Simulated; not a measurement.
# CH₄ (singlet): wave-function methods side by side at distance C1–H3 = 1.468 Å, 6-31G, part 2 of 2

Gaussian basis; 6-31G, core rule «outside noble gas», up to 1 orbitals frozen.

### Step 10. CASSCF and NEVPT2, 2 electrons in 2 orbitals

File in.yaml:

```yaml
crystal:
  periodic: [false, false, false]
  atoms:
    - {symbol: C, position_ang: [0.013780, 0.013674, -0.013723]}
    - {symbol: H, position_ang: [0.641817, 0.643685, 0.615499]}
    - {symbol: H, position_ang: [-0.837125, -0.830698, 0.833638]}
    - {symbol: H, position_ang: [-0.612814, 0.641839, -0.646220]}
    - {symbol: H, position_ang: [0.643918, -0.617770, -0.639397]}
basis:
  gaussian: {orbitals: 6-31G}
correlation: {method: sc_nevpt2, electrons: outside_noble_gas, active_space: {window: {electrons: 2, orbitals: 2}}}
```

Run with:

```bash
$ dft run in.yaml --threads 1 --pin off --events-out ev --progress --plain --max-ram 2393MiB
```

Output:

```text
Functional definition: HF
  name "HF"
  cite "Fock, Z. Phys. 61, 126 (1930) doi:10.1007/BF01340294"
  parent pbe
  exchange = exact_x
  correlation = 0
255 factors; integrals over basis functions are off by at most 2.5e-4 eV
mean field evaluation 1: about -1091.3192 eV, gradient 1.4e1 eV
mean field evaluation 2: about -1091.3137 eV, gradient 1.4e1 eV
mean field evaluation 4: about -1091.9235 eV, gradient 1.2e0 eV
mean field evaluation 8: about -1091.9293 eV, gradient 3.9e-7 eV
mean field -1091.92927616 eV, -40.1276607626 hartree, gradient 4.8e-6 eV, S^2 0.000000; 0 other end points of the search recorded, 0 dependent functions left out
reference -1091.92927616 eV, -40.1276607626 hartree; 5, 5 occupied and 12, 12 virtual orbitals, 255 factors
state -1092.68667775 eV, -40.1554947578 hartree
state -1092.68667775 eV, -40.1554947578 hartree; corrected -1094.98751351 eV, -40.2400489124 hartree
Total energy: -1094.98751351 eV, -40.2400489124 hartree
```

Wall time 0.12 s (1 thread of Arm Neoverse V1, shared host).

From the report: 4 determinants; active occupations 1.94, 0.06.

### Step 11. CASSCF and MRCISD+Q, 8 electrons in 8 orbitals

in.yaml: that of step 10 with these lines changed.

```diff
@@ -10,2 +10,2 @@
   gaussian: {orbitals: 6-31G}
-correlation: {method: sc_nevpt2, electrons: outside_noble_gas, active_space: {window: {electrons: 2, orbitals: 2}}}
+correlation: {method: fic_mrcisd_q, electrons: outside_noble_gas, active_space: {window: {electrons: 8, orbitals: 8}, shells: [{species: C, l: s, shell: 2}, {species: C, l: p, shell: 2}, {species: H, l: s, shell: 1}]}}
```

Same command.

Output, cut to the lines that bear on the results:

```text
Functional definition: HF
  name "HF"
  cite "Fock, Z. Phys. 61, 126 (1930) doi:10.1007/BF01340294"
  parent pbe
[...]
395 factors; integrals over basis functions are off by at most 8.7e-8 eV
[...]
mean field -1091.92931873 eV, -40.1276623269 hartree, gradient 4.9e-6 eV, S^2 0.000000; 0 other end points of the search recorded, 0 dependent functions left out
reference -1091.92931873 eV, -40.1276623269 hartree; 5, 5 occupied and 12, 12 virtual orbitals, 395 factors
state -1094.52324893 eV, -40.2229875038 hartree
contracted CI cycle   1: correlation 0.00000000 eV, 0.0000000000 hartree, residual 7.62e0 eV
contracted CI cycle   2: correlation -0.89513277 eV, -0.0328955227 hartree, residual 1.65e0 eV
contracted CI cycle   3: correlation -0.93627055 eV, -0.0344073081 hartree, residual 2.93e-1 eV
contracted CI cycle   4: correlation -0.93752903 eV, -0.0344535565 hartree, residual 6.59e-2 eV
contracted CI cycle   5: correlation -0.93758898 eV, -0.0344557595 hartree, residual 1.43e-2 eV
contracted CI cycle   6: correlation -0.93759145 eV, -0.0344558502 hartree, residual 2.98e-3 eV
contracted CI cycle   7: correlation -0.93759157 eV, -0.0344558547 hartree, residual 6.18e-4 eV
state -1094.52324893 eV, -40.2229875038 hartree; corrected -1095.47607728 eV, -40.2580032997 hartree
Total energy: -1095.47607728 eV, -40.2580032997 hartree
Checks for a lower state left out: starts, orbital_swaps
```

Wall time 3.1 s (1 thread of Arm Neoverse V1, shared host).

From the report: 2,500 determinants; active occupations 1.98, 1.98, 1.98, 1.94, 0.06, 0.02, 0.02, 0.02.

### Step 12. CASSCF and MRCISD+Q(relaxed), 8 electrons in 8 orbitals

in.yaml: that of step 11 with these lines changed.

```diff
@@ -10,2 +10,2 @@
   gaussian: {orbitals: 6-31G}
-correlation: {method: fic_mrcisd_q, electrons: outside_noble_gas, active_space: {window: {electrons: 8, orbitals: 8}, shells: [{species: C, l: s, shell: 2}, {species: C, l: p, shell: 2}, {species: H, l: s, shell: 1}]}}
+correlation: {method: fic_mrcisd_q_relaxed, electrons: outside_noble_gas, active_space: {window: {electrons: 8, orbitals: 8}, shells: [{species: C, l: s, shell: 2}, {species: C, l: p, shell: 2}, {species: H, l: s, shell: 1}]}}
```

Same command.

Output, cut to the lines that bear on the results:

```text
Functional definition: HF
  name "HF"
  cite "Fock, Z. Phys. 61, 126 (1930) doi:10.1007/BF01340294"
  parent pbe
[...]
395 factors; integrals over basis functions are off by at most 8.7e-8 eV
[...]
mean field -1091.92931873 eV, -40.1276623269 hartree, gradient 4.9e-6 eV, S^2 0.000000; 0 other end points of the search recorded, 0 dependent functions left out
reference -1091.92931873 eV, -40.1276623269 hartree; 5, 5 occupied and 12, 12 virtual orbitals, 395 factors
state -1094.52324893 eV, -40.2229875038 hartree
contracted CI cycle   1: correlation 0.00000000 eV, 0.0000000000 hartree, residual 7.62e0 eV
contracted CI cycle   2: correlation -0.89513277 eV, -0.0328955227 hartree, residual 1.72e0 eV
contracted CI cycle   3: correlation -0.93583850 eV, -0.0343914307 hartree, residual 5.73e-1 eV
contracted CI cycle   4: correlation -0.93996197 eV, -0.0345429651 hartree, residual 2.11e-1 eV
contracted CI cycle   5: correlation -0.94052591 eV, -0.0345636897 hartree, residual 7.19e-2 eV
contracted CI cycle   6: correlation -0.94059054 eV, -0.0345660647 hartree, residual 2.24e-2 eV
contracted CI cycle   7: correlation -0.94059667 eV, -0.0345662900 hartree, residual 7.04e-3 eV
contracted CI cycle   8: correlation -0.94059742 eV, -0.0345663176 hartree, residual 2.56e-3 eV
contracted CI cycle   9: correlation -0.94059753 eV, -0.0345663215 hartree, residual 9.86e-4 eV
state -1094.52324893 eV, -40.2229875038 hartree; corrected -1095.47921370 eV, -40.2581185609 hartree
Total energy: -1095.47921370 eV, -40.2581185609 hartree
Checks for a lower state left out: starts, orbital_swaps
```

Wall time 3.3 s (1 thread of Arm Neoverse V1, shared host).

From the report: 2,500 determinants; active occupations 1.98, 1.98, 1.98, 1.94, 0.06, 0.02, 0.02, 0.02.

### Step 13. CASSCF and NEVPT2, 8 electrons in 8 orbitals

in.yaml: that of step 12 with these lines changed.

```diff
@@ -10,2 +10,2 @@
   gaussian: {orbitals: 6-31G}
-correlation: {method: fic_mrcisd_q_relaxed, electrons: outside_noble_gas, active_space: {window: {electrons: 8, orbitals: 8}, shells: [{species: C, l: s, shell: 2}, {species: C, l: p, shell: 2}, {species: H, l: s, shell: 1}]}}
+correlation: {method: sc_nevpt2, electrons: outside_noble_gas, active_space: {window: {electrons: 8, orbitals: 8}, shells: [{species: C, l: s, shell: 2}, {species: C, l: p, shell: 2}, {species: H, l: s, shell: 1}]}}
```

Launched as before.

Output:

```text
Functional definition: HF
  name "HF"
  cite "Fock, Z. Phys. 61, 126 (1930) doi:10.1007/BF01340294"
  parent pbe
  exchange = exact_x
  correlation = 0
395 factors; integrals over basis functions are off by at most 8.7e-8 eV
mean field evaluation 1: about -1091.3192 eV, gradient 1.4e1 eV
mean field evaluation 2: about -1091.3138 eV, gradient 1.4e1 eV
mean field evaluation 4: about -1091.9236 eV, gradient 1.2e0 eV
mean field evaluation 8: about -1091.9293 eV, gradient 4.0e-7 eV
mean field -1091.92931873 eV, -40.1276623269 hartree, gradient 4.9e-6 eV, S^2 0.000000; 0 other end points of the search recorded, 0 dependent functions left out
reference -1091.92931873 eV, -40.1276623269 hartree; 5, 5 occupied and 12, 12 virtual orbitals, 395 factors
state -1094.52324893 eV, -40.2229875038 hartree
state -1094.52324893 eV, -40.2229875038 hartree; corrected -1095.25921380 eV, -40.2500337138 hartree
Total energy: -1095.25921380 eV, -40.2500337138 hartree
Checks for a lower state left out: starts, orbital_swaps
```

Wall time 2.4 s (1 thread of Arm Neoverse V1, shared host).

From the report: 2,500 determinants; active occupations 1.98, 1.98, 1.98, 1.94, 0.06, 0.02, 0.02, 0.02.

### Step 14. Full CI

in.yaml: that of step 13 with these lines changed.

```diff
@@ -10,2 +10,2 @@
   gaussian: {orbitals: 6-31G}
-correlation: {method: sc_nevpt2, electrons: outside_noble_gas, active_space: {window: {electrons: 8, orbitals: 8}, shells: [{species: C, l: s, shell: 2}, {species: C, l: p, shell: 2}, {species: H, l: s, shell: 1}]}}
+correlation: {method: fci, electrons: outside_noble_gas}
```

Same command.

Output:

```text
Functional definition: HF
  name "HF"
  cite "Fock, Z. Phys. 61, 126 (1930) doi:10.1007/BF01340294"
  parent pbe
  exchange = exact_x
  correlation = 0
395 factors; integrals over basis functions are off by at most 8.7e-8 eV
mean field evaluation 1: about -1091.3192 eV, gradient 1.4e1 eV
mean field evaluation 2: about -1091.3138 eV, gradient 1.4e1 eV
mean field evaluation 4: about -1091.9236 eV, gradient 1.2e0 eV
mean field evaluation 8: about -1091.9293 eV, gradient 4.0e-7 eV
mean field -1091.92931873 eV, -40.1276623269 hartree, gradient 4.9e-6 eV, S^2 0.000000; 0 other end points of the search recorded, 0 dependent functions left out
1 core orbitals not correlated: weight in the atoms' cores, before any rotation towards them, 1.000 or more for the frozen orbitals, at most 0.000 for the correlated occupied ones
reference -1091.92931873 eV, -40.1276623269 hartree; 4, 4 occupied and 12, 12 virtual orbitals, 395 factors
state -1095.47608594 eV, -40.2580036178 hartree
Total energy: -1095.47608594 eV, -40.2580036178 hartree
```

Run time: 4.6 s. Hardware: 1 thread of Arm Neoverse V1, shared host.

From the report: 1,656,848 determinants, symmetry A'.

### Step 15. Natural occupations

Natural occupations of the FCI state about the gap (report; correlated orbitals 1 to 10): 1.979, 1.967, 1.967, 1.935, 0.059, 0.024, 0.024, 0.021, 0.006, 0.006. The count of effectively unpaired electrons, Σ n²(2 − n)², is 0.05; a single determinant of this spin has 0.

### Step 16. The ladder

The yardstick is full CI for this spin, exact in this basis with these frozen cores. Rows without a time come out of other runs: HF, MP2 and CCSD of CCSD(T), CCSDT of CCSDT(Q), CASSCF and MRCISD of the multireference runs. The times of RCCSD(T) include forces.

Differences are taken before rounding.

| method | energy from the lowest RHF (meV) | from FCI (meV) | time |
| --- | --- | --- | --- |
| RHF | 0.0 | +3546.8 |  |
| RMP2 | -2853.5 | +693.3 |  |
| CISD | -3312.5 | +234.3 | 0.36 s |
| RCCSD | -3476.7 | +70.1 |  |
| RCCSD(T) | -3536.7 | +10.1 | 0.21 s |
| BCCD(T) | -3536.6 | +10.2 | 0.21 s |
| RCCSDT | -3544.4 | +2.4 |  |
| CISDTQ | -3538.3 | +8.5 | 0.72 s |
| RCCSDT(Q) | -3546.7 | +0.2 | 0.48 s |
| RCCSDTQ | -3546.4 | +0.4 | 2.2 s |
| CASSCF pair | -757.4 | +2789.4 |  |
| NEVPT2 pair | -3058.2 | +488.6 | 0.12 s |
| MRCISD pair | -3410.1 | +136.7 |  |
| MRCISD+Q pair | -3531.1 | +15.7 | 0.24 s |
| CASSCF valence | -2594.0 | +952.8 |  |
| NEVPT2 valence | -3329.9 | +216.9 | 2.4 s |
| MRCISD valence | -3531.6 | +15.2 |  |
| MRCISD+Q valence | -3546.8 | 0.0 | 3.1 s |
| MRCISD+Q(relaxed) valence | -3549.9 | -3.1 | 3.3 s |
| FCI | -3546.8 | 0 | 4.6 s |

Among the levels timed on like hardware and quicker than the yardstick, those that no quicker one beats, quickest first: NEVPT2 pair (0.12 s, +488.6 meV); RCCSD(T) (0.21 s, +10.1 meV); RCCSDT(Q) (0.48 s, +0.2 meV); MRCISD+Q valence (3.1 s, 0.0 meV). 

### Step 17. What came out

The summary covers parts 1 to 2.

| quantity | value |
| --- | --- |
| FCI below the RHF energy | -3.5468 eV |
| RMP2 from FCI | +693.3 meV |
| RCCSD from FCI | +70.1 meV |
| RCCSD(T) from FCI | +10.1 meV |
| RCCSDT(Q) from FCI | +0.2 meV |
| NEVPT2 pair from FCI | +488.6 meV |
| MRCISD+Q pair from FCI | +15.7 meV |
| NEVPT2 valence from FCI | +216.9 meV |
| levels within 1 kcal/mol (43 meV) | RCCSD(T), BCCD(T), RCCSDT, CISDTQ, RCCSDT(Q), RCCSDTQ, MRCISD+Q pair, MRCISD valence, MRCISD+Q valence, MRCISD+Q(relaxed) valence |
| T1 diagnostic | 0.008 |
| effectively unpaired electrons | 0.05 |

In words: RCCSD(T) misses by +10.1 meV, 0.3 % of the correlation energy. MRCISD+Q(relaxed) valence falls below full CI: the +Q correction isn't variational, and the cores differ from full CI's. One determinant dominates. Of the multireference levels listed MRCISD+Q valence comes nearest in total energy (0.0 meV), which doesn't show that its space is the better one. These misses are within one basis, not against nature.
